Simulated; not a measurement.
# BP (triplet): one geometry, many settings at distance B1–P2 = 2.375 Å

Aim: run BP (triplet) at one geometry under a spread of methods and options, and see what each costs and gives.

Program: an electronic-structure code, Gaussian basis. Level of theory: the settings change from run to run. These are calculated values, not measurements.

22 further runs of the same task are left out: 1 for a known fault of the program, 16 that didn't finish, 5 set aside as unsound or not needed. Runs told in other sessions of the task aren't counted.

**1. The system**

The geometry derives from a PBE0/def2-TZVP stationary point (not a proven minimum). One bond is set to the value named and the two fragments are kept rigid.

2 atoms, charge 0, spin multiplicity 3.

Atoms are counted from 1 here; the program's logs count them from 0.

No contacts short enough for the rule that draws bonds.

**2. CCSD(T) on UHF/cc-pVTZ**

File in.yaml:

```yaml
crystal:
  periodic: [false, false, false]
  atoms:
    - {symbol: B, position_ang: [0.000000, 0.000000, 0.000000]}
    - {symbol: P, position_ang: [0.000000, 0.000000, 2.375000]}
basis:
  gaussian: {orbitals: cc-pVTZ}
magnetization: {spin_polarized: true, initial_magnetization: 2}
hamiltonian: {pseudopotentials: {relativity: scalar}}
correlation: {method: ccsd_t, electrons: outside_noble_gas}
```

On the command line:

```
$ dft run in.yaml --threads 1 --pin off --events-out ev --progress --plain --max-ram 2393MiB
```

What it wrote:

```text
Functional definition: HF
  name "HF"
  cite "Fock, Z. Phys. 61, 126 (1930) doi:10.1007/BF01340294"
  parent pbe
  exchange = exact_x
  correlation = 0
376 factors; integrals over basis functions are off by at most 8.6e-4 eV
mean field evaluation 1: about -9956.9617 eV, gradient 1.0e1 eV
mean field evaluation 2: about -9956.9630 eV, gradient 1.0e1 eV
mean field evaluation 4: about -9958.4152 eV, gradient 2.2e0 eV
mean field evaluation 8: about -9958.6242 eV, gradient 4.6e-1 eV
mean field evaluation 16: about -9959.1229 eV, gradient 1.8e-2 eV
mean field evaluation 32: about -9959.6060 eV, gradient 2.4e-6 eV
mean field evaluation 64: about -9958.5396 eV, gradient 4.7e-1 eV
mean field evaluation 96: about -9958.5415 eV, gradient 6.0e-2 eV
mean field evaluation 128: about -9958.2632 eV, gradient 6.2e0 eV
mean field evaluation 160: about -9959.5036 eV, gradient 8.6e-2 eV
mean field evaluation 192: about -9958.8503 eV, gradient 5.3e-5 eV
mean field evaluation 224: about -9959.6034 eV, gradient 2.4e-1 eV
mean field evaluation 256: about -9957.8966 eV, gradient 7.3e0 eV
mean field evaluation 288: about -9959.0854 eV, gradient 1.3e0 eV
mean field evaluation 320: about -9958.5417 eV, gradient 1.9e-4 eV
mean field evaluation 352: about -9955.3662 eV, gradient 8.0e0 eV
mean field evaluation 384: about -9958.6664 eV, gradient 1.9e0 eV
mean field evaluation 416: about -9958.4660 eV, gradient 2.1e-3 eV
mean field evaluation 448: about -9958.8417 eV, gradient 1.9e-1 eV
mean field evaluation 480: about -9958.8503 eV, gradient 2.5e-3 eV
mean field evaluation 512: about -9959.2521 eV, gradient 5.7e-1 eV
mean field evaluation 544: about -9958.2061 eV, gradient 4.9e-1 eV
mean field evaluation 576: about -9957.6310 eV, gradient 9.8e-1 eV
mean field evaluation 608: about -9957.9815 eV, gradient 1.8e0 eV
mean field evaluation 640: about -9957.7202 eV, gradient 8.3e-1 eV
mean field evaluation 672: about -9957.7657 eV, gradient 1.1e0 eV
mean field evaluation 704: about -9957.6773 eV, gradient 1.9e0 eV
mean field evaluation 736: about -9958.3932 eV, gradient 1.1e0 eV
mean field evaluation 768: about -9959.5684 eV, gradient 1.1e0 eV
mean field evaluation 800: about -9957.4110 eV, gradient 1.3e0 eV
mean field evaluation 832: about -9957.8729 eV, gradient 1.2e0 eV
mean field evaluation 864: about -9957.9771 eV, gradient 1.8e0 eV
mean field evaluation 896: about -9955.9661 eV, gradient 5.6e0 eV
mean field evaluation 928: about -9956.2979 eV, gradient 1.2e0 eV
mean field evaluation 960: about -9956.6864 eV, gradient 5.0e-1 eV
mean field evaluation 992: about -9956.9782 eV, gradient 4.2e0 eV
mean field evaluation 1024: about -9959.5037 eV, gradient 1.2e-2 eV
mean field evaluation 1056: about -9958.5595 eV, gradient 2.8e-1 eV
mean field evaluation 1088: about -9958.4648 eV, gradient 1.3e-1 eV
mean field evaluation 1120: about -9958.2592 eV, gradient 1.9e-3 eV
mean field evaluation 1152: about -9958.4733 eV, gradient 2.3e0 eV
mean field evaluation 1184: about -9959.5037 eV, gradient 1.2e-6 eV
mean field -9959.60595214 eV, -366.0087678778 hartree, gradient 1.1e-6 eV, S^2 2.435225; 29 other end points of the search recorded, 0 dependent functions left out
determinant -9959.60595214 eV, -366.0087678778 hartree, with singles and doubles -9964.96361820 eV, -366.2056584738 hartree
determinant -9959.12206791 eV, -365.9909854604 hartree, with singles and doubles -9964.29936678 eV, -366.1812476845 hartree
determinant -9958.85032792 eV, -365.9809992000 hartree, with singles and doubles -9964.11795607 eV, -366.1745809638 hartree
determinant -9958.62695179 eV, -365.9727902786 hartree, with singles and doubles -9964.35955672 eV, -366.1834596241 hartree
determinant -9958.54166602 eV, -365.9696560842 hartree, with singles and doubles -9964.34743277 eV, -366.1830140772 hartree
determinant -9958.46598202 eV, -365.9668747485 hartree, with singles and doubles -9963.12466586 eV, -366.1380782219 hartree
determinant -9958.25915119 eV, -365.9592738559 hartree, with singles and doubles -9962.95954188 eV, -366.1320100276 hartree
determinant -9956.75362768 eV, -365.9039468872 hartree, with singles and doubles -9962.09743122 eV, -366.1003280453 hartree
determinant -9956.75106874 eV, -365.9038528481 hartree, with singles and doubles -9962.00500259 eV, -366.0969313555 hartree
determinant -9956.38446337 eV, -365.8903803489 hartree, with singles and doubles -9962.49253752 eV, -366.1148479339 hartree
determinant -9956.21373501 eV, -365.8841061974 hartree, with singles and doubles -9961.49505617 eV, -366.0781911703 hartree
determinant -9956.18768036 eV, -365.8831487067 hartree, with singles and doubles -9961.62516086 eV, -366.0829724297 hartree
determinant -9959.50366154 eV, -366.0050087676 hartree, with singles and doubles -9965.06073591 eV, -366.2092274840 hartree
6 core orbitals not correlated: weight in the atoms' cores, before any rotation towards them, 1.000 or more for the frozen orbitals, at most 0.000 for the correlated occupied ones
reference -9959.60595214 eV, -366.0087678778 hartree; 5, 3 occupied and 53, 55 virtual orbitals, 376 factors
second order -4.06585986 eV of doubles, -0.00000000 eV of singles
cycle   1  -5.28393541 eV  change   -2.8e-1 eV  update   2.6e-2
cycle   2  -5.29828940 eV  change   -1.4e-2 eV  update   1.3e-2
cycle   3  -5.30922548 eV  change   -1.1e-2 eV  update   1.1e-2
cycle   4  -5.33388767 eV  change   -2.5e-2 eV  update   9.8e-3
cycle   5  -5.35649459 eV  change   -2.3e-2 eV  update   6.9e-3
cycle   6  -5.36531288 eV  change   -8.8e-3 eV  update   4.6e-3
cycle   7  -5.36952306 eV  change   -4.2e-3 eV  update   3.4e-3
cycle   8  -5.37233961 eV  change   -2.8e-3 eV  update   2.5e-3
cycle   9  -5.37157225 eV  change    7.7e-4 eV  update   1.5e-3
cycle  10  -5.37062391 eV  change    9.5e-4 eV  update   8.2e-4
cycle  11  -5.37026399 eV  change    3.6e-4 eV  update   4.1e-4
cycle  12  -5.37021562 eV  change    4.8e-5 eV  update   1.8e-4
cycle  13  -5.37004084 eV  change    1.7e-4 eV  update   8.7e-5
cycle  14  -5.36999805 eV  change    4.3e-5 eV  update   4.4e-5
cycle  15  -5.36999310 eV  change    4.9e-6 eV  update   2.2e-5
cycle  16  -5.37000430 eV  change   -1.1e-5 eV  update   1.2e-5
cycle  17  -5.37000982 eV  change   -5.5e-6 eV  update   6.3e-6
perturbative correction -0.28511336 eV, -0.0104777226 hartree
Total energy: -9965.26107531 eV, -366.2165898212 hartree
Relativity: scalar
```

It took 17 s on 1 thread of Intel Xeon at 2.80GHz, shared host.

From the report: ⟨S²⟩ of the determinant 2.435 (pure triplet: 2.00); correlation -5.6551 eV; T1 0.116; largest double amplitude 0.10.

**3. MRCISD+Q(relaxed)(6,6)/cc-pVDZ**

File in.yaml:

```yaml
crystal:
  periodic: [false, false, false]
  atoms:
    - {symbol: B, position_ang: [0.000000, 0.000000, 0.000000]}
    - {symbol: P, position_ang: [0.000000, 0.000000, 2.375000]}
basis:
  gaussian: {orbitals: cc-pVDZ}
magnetization: {spin_polarized: false, initial_magnetization: 2}
correlation: {method: fic_mrcisd_q_relaxed, electrons: outside_noble_gas, active_space: {window: {electrons: 6, orbitals: 6}}}
```

Same command.

What it wrote:

```text
Functional definition: HF
  name "HF"
  cite "Fock, Z. Phys. 61, 126 (1930) doi:10.1007/BF01340294"
  parent pbe
  exchange = exact_x
  correlation = 0
327 factors; integrals over basis functions are off by at most 8.9e-4 eV
mean field evaluation 1: about -9936.6847 eV, gradient 1.0e1 eV
mean field evaluation 2: about -9936.7177 eV, gradient 1.1e1 eV
mean field evaluation 4: about -9937.7974 eV, gradient 1.4e0 eV
mean field evaluation 8: about -9937.8886 eV, gradient 3.4e-1 eV
mean field evaluation 16: about -9937.9005 eV, gradient 8.3e-7 eV
mean field evaluation 32: about -9938.9889 eV, gradient 1.8e-6 eV
mean field evaluation 64: about -9937.9005 eV, gradient 3.2e-3 eV
mean field -9938.98892728 eV, -365.2511061889 hartree, gradient 9.0e-6 eV, S^2 2.000000; 8 other end points of the search recorded, 0 dependent functions left out
reference -9938.98892728 eV, -365.2511061889 hartree; 11, 9 occupied and 21, 23 virtual orbitals, 327 factors
state -9940.26138261 eV, -365.2978680596 hartree
contracted CI cycle   1: correlation 0.00000000 eV, 0.0000000000 hartree, residual 1.20e1 eV
contracted CI cycle   2: correlation -3.23217586 eV, -0.1187802721 hartree, residual 2.55e0 eV
contracted CI cycle   3: correlation -3.40902535 eV, -0.1252793709 hartree, residual 1.08e0 eV
contracted CI cycle   4: correlation -3.44305883 eV, -0.1265300784 hartree, residual 5.58e-1 eV
contracted CI cycle   5: correlation -3.45189410 eV, -0.1268547685 hartree, residual 2.51e-1 eV
contracted CI cycle   6: correlation -3.45361632 eV, -0.1269180589 hartree, residual 1.10e-1 eV
contracted CI cycle   7: correlation -3.45396469 eV, -0.1269308611 hartree, residual 5.68e-2 eV
contracted CI cycle   8: correlation -3.45405384 eV, -0.1269341373 hartree, residual 3.63e-2 eV
contracted CI cycle   9: correlation -3.45409221 eV, -0.1269355476 hartree, residual 1.79e-2 eV
contracted CI cycle  10: correlation -3.45410064 eV, -0.1269358573 hartree, residual 8.61e-3 eV
contracted CI cycle  11: correlation -3.45410254 eV, -0.1269359272 hartree, residual 4.14e-3 eV
contracted CI cycle  12: correlation -3.45410306 eV, -0.1269359461 hartree, residual 1.74e-3 eV
contracted CI cycle  13: correlation -3.45410314 eV, -0.1269359493 hartree, residual 7.26e-4 eV
state -9940.26138261 eV, -365.2978680596 hartree; corrected -9944.05300628 eV, -365.4372076594 hartree
state -9940.04507778 eV, -365.2899190039 hartree
contracted CI cycle   1: correlation 0.00000000 eV, 0.0000000000 hartree, residual 1.23e1 eV
contracted CI cycle   2: correlation -3.33116753 eV, -0.1224181486 hartree, residual 2.70e0 eV
contracted CI cycle   3: correlation -3.54043742 eV, -0.1301086753 hartree, residual 1.23e0 eV
contracted CI cycle   4: correlation -3.58082920 eV, -0.1315930460 hartree, residual 5.91e-1 eV
contracted CI cycle   5: correlation -3.59260174 eV, -0.1320256789 hartree, residual 2.67e-1 eV
contracted CI cycle   6: correlation -3.59432232 eV, -0.1320889090 hartree, residual 1.15e-1 eV
contracted CI cycle   7: correlation -3.59467183 eV, -0.1321017531 hartree, residual 4.38e-2 eV
contracted CI cycle   8: correlation -3.59472680 eV, -0.1321037732 hartree, residual 2.06e-2 eV
contracted CI cycle   9: correlation -3.59473831 eV, -0.1321041963 hartree, residual 9.96e-3 eV
contracted CI cycle  10: correlation -3.59474143 eV, -0.1321043108 hartree, residual 4.84e-3 eV
contracted CI cycle  11: correlation -3.59474205 eV, -0.1321043339 hartree, residual 2.26e-3 eV
contracted CI cycle  12: correlation -3.59474217 eV, -0.1321043383 hartree, residual 9.84e-4 eV
state -9940.04507778 eV, -365.2899190039 hartree; corrected -9944.01161966 eV, -365.4356867295 hartree
state -9940.26138261 eV, -365.2978680596 hartree; corrected -9944.05300628 eV, -365.4372076594 hartree
Total energy: -9944.05300628 eV, -365.4372076594 hartree
```

It took 2.8 s on 1 thread of Intel Xeon at 2.80GHz, shared host.

From the report: 96 determinants; active occupations 1.95, 1.89, 1.00, 1.00, 0.09, 0.08.

**4. CCSD(T) on ROHF/STO-3G**

File in.yaml:

```yaml
crystal:
  periodic: [false, false, false]
  atoms:
    - {symbol: B, position_ang: [0.000000, 0.000000, 0.000000]}
    - {symbol: P, position_ang: [0.000000, 0.000000, 2.375000]}
basis:
  gaussian: {orbitals: STO-3G}
magnetization: {spin_polarized: false, initial_magnetization: 2}
correlation: {method: ccsd_t, electrons: valence}
accuracy: high
output: {forces: true}
```

The command is unchanged.

What it wrote:

```text
Functional definition: HF
  name "HF"
  cite "Fock, Z. Phys. 61, 126 (1930) doi:10.1007/BF01340294"
  parent pbe
  exchange = exact_x
  correlation = 0
219 factors; integrals over basis functions are off by at most 3.1e-8 eV
mean field evaluation 1: about -9822.7972 eV, gradient 1.1e1 eV
mean field evaluation 2: about -9822.8129 eV, gradient 1.1e1 eV
mean field evaluation 4: about -9823.9169 eV, gradient 3.5e0 eV
mean field evaluation 8: about -9824.0276 eV, gradient 1.9e-4 eV
mean field evaluation 16: about -9823.9080 eV, gradient 3.5e0 eV
mean field evaluation 32: about -9820.8907 eV, gradient 1.1e1 eV
mean field evaluation 64: about -9821.6521 eV, gradient 2.9e-5 eV
mean field evaluation 96: about -9821.2070 eV, gradient 1.7e-2 eV
mean field evaluation 128: about -9822.0648 eV, gradient 2.0e-1 eV
mean field evaluation 160: about -9821.6369 eV, gradient 6.0e-1 eV
mean field evaluation 192: about -9820.7355 eV, gradient 2.0e0 eV
mean field evaluation 224: about -9822.0669 eV, gradient 4.6e-2 eV
mean field evaluation 256: about -9814.1839 eV, gradient 2.0e-1 eV
mean field evaluation 288: about -9821.1936 eV, gradient 3.7e-1 eV
mean field evaluation 320: about -9820.6327 eV, gradient 5.8e-2 eV
mean field evaluation 352: about -9820.8380 eV, gradient 8.0e-4 eV
mean field evaluation 384: about -9822.0620 eV, gradient 4.3e-4 eV
mean field evaluation 416: about -9821.1538 eV, gradient 4.6e-1 eV
mean field evaluation 448: about -9812.9612 eV, gradient 2.2e-4 eV
mean field evaluation 480: about -9820.6327 eV, gradient 9.6e-3 eV
mean field evaluation 512: about -9821.6244 eV, gradient 4.5e-1 eV
mean field -9824.02764954 eV, -361.0263571554 hartree, gradient 8.4e-9 eV, S^2 2.000000; 15 other end points of the search recorded, 0 dependent functions left out
mean field evaluation 544: about -9824.3954 eV, gradient 3.1e-4 eV
mean field evaluation 576: about -9824.3954 eV, gradient 6.2e-9 eV
mean field evaluation 608: about -9824.3954 eV, gradient 1.5e-7 eV
mean field evaluation 640: about -9822.0292 eV, gradient 7.5e0 eV
mean field evaluation 672: about -9822.9714 eV, gradient 2.4e0 eV
determinant -9824.02764954 eV, -361.0263571554 hartree, with singles and doubles -9826.38612069 eV, -361.1130293715 hartree
determinant -9822.06198948 eV, -360.9541204807 hartree, with singles and doubles -9825.08541521 eV, -361.0652293268 hartree
determinant -9821.65211283 eV, -360.9390577916 hartree, with singles and doubles -9823.99897919 eV, -361.0253035396 hartree
determinant -9821.20231476 eV, -360.9225280173 hartree, with singles and doubles -9823.02413745 eV, -360.9894787663 hartree
determinant -9820.83795259 eV, -360.9091379547 hartree, with singles and doubles -9822.41177818 eV, -360.9669749783 hartree
determinant -9820.76034493 eV, -360.9062859256 hartree, with singles and doubles -9822.75220191 eV, -360.9794853196 hartree
determinant -9820.63268444 eV, -360.9015944894 hartree, with singles and doubles -9822.35243313 eV, -360.9647940878 hartree
determinant -9813.98000101 eV, -360.6571128825 hartree, with singles and doubles -9818.12557535 eV, -360.8094599296 hartree
unrestricted determinant -9824.54245550 eV, -361.0452759257 hartree, S^2 2.6760
6 core orbitals not correlated: weight in the atoms' cores, before any rotation towards them, 1.000 or more for the frozen orbitals, at most 0.000 for the correlated occupied ones
reference -9824.02764954 eV, -361.0263571554 hartree; 5, 3 occupied and 3, 5 virtual orbitals, 219 factors
second order -1.24164504 eV of doubles, -0.03242403 eV of singles
cycle   1  -2.35585742 eV  change    2.6e-3 eV  update   2.6e-3
cycle   2  -2.35319163 eV  change    2.7e-3 eV  update   2.1e-3
cycle   3  -2.35395263 eV  change   -7.6e-4 eV  update   9.6e-4
cycle   4  -2.35635793 eV  change   -2.4e-3 eV  update   4.4e-4
cycle   5  -2.35689181 eV  change   -5.3e-4 eV  update   1.2e-4
cycle   6  -2.35695060 eV  change   -5.9e-5 eV  update   4.9e-5
cycle   7  -2.35696070 eV  change   -1.0e-5 eV  update   2.0e-5
cycle   8  -2.35695486 eV  change    5.8e-6 eV  update   6.6e-6
cycle   9  -2.35695279 eV  change    2.1e-6 eV  update   3.7e-6
cycle  10  -2.35695354 eV  change   -7.4e-7 eV  update   1.5e-6
cycle  11  -2.35695416 eV  change   -6.2e-7 eV  update   6.1e-7
cycle  12  -2.35695397 eV  change    1.9e-7 eV  update   2.5e-7
cycle  13  -2.35695377 eV  change    2.0e-7 eV  update   8.9e-8
cycle  14  -2.35695372 eV  change    5.1e-8 eV  update   5.3e-8
cycle  15  -2.35695376 eV  change   -3.8e-8 eV  update   3.5e-8
cycle  16  -2.35695331 eV  change    4.4e-7 eV  update   1.0e-7
cycle  17  -2.35695308 eV  change    2.3e-7 eV  update   4.8e-8
cycle  18  -2.35695305 eV  change    3.4e-8 eV  update   2.0e-8
cycle  19  -2.35695306 eV  change   -1.3e-8 eV  update   1.1e-8
cycle  20  -2.35695306 eV  change   -3.3e-9 eV  update   5.3e-9
cycle  21  -2.35695306 eV  change   5.9e-10 eV  update   2.6e-9
cycle  22  -2.35695307 eV  change   -2.8e-9 eV  update   1.5e-9
cycle  23  -2.35695307 eV  change   -1.0e-9 eV  update  6.5e-10
cycle  24  -2.35695307 eV  change   1.8e-10 eV  update  3.2e-10
perturbative correction -0.02772953 eV, -0.0010190415 hartree
the calculation of the forces begins
Total energy: -9826.41233214 eV, -361.1139926245 hartree
Atom 0 at     0.000000     0.000000     0.000000 Å, force    -0.000000     0.000000     2.940998 eV/Å
Atom 1 at     0.000000     0.000000     2.375000 Å, force     0.000000    -0.000000    -2.940998 eV/Å
Dipole moment:     0.000000    -0.000000    -0.015762 e Å
```

Wall time 1.1 s (1 thread of Intel Xeon at 2.80GHz, shared host).

From the report: correlation -2.3847 eV; T1 0.037; largest double amplitude 0.20.

(Part 1 of 2 ends here.)
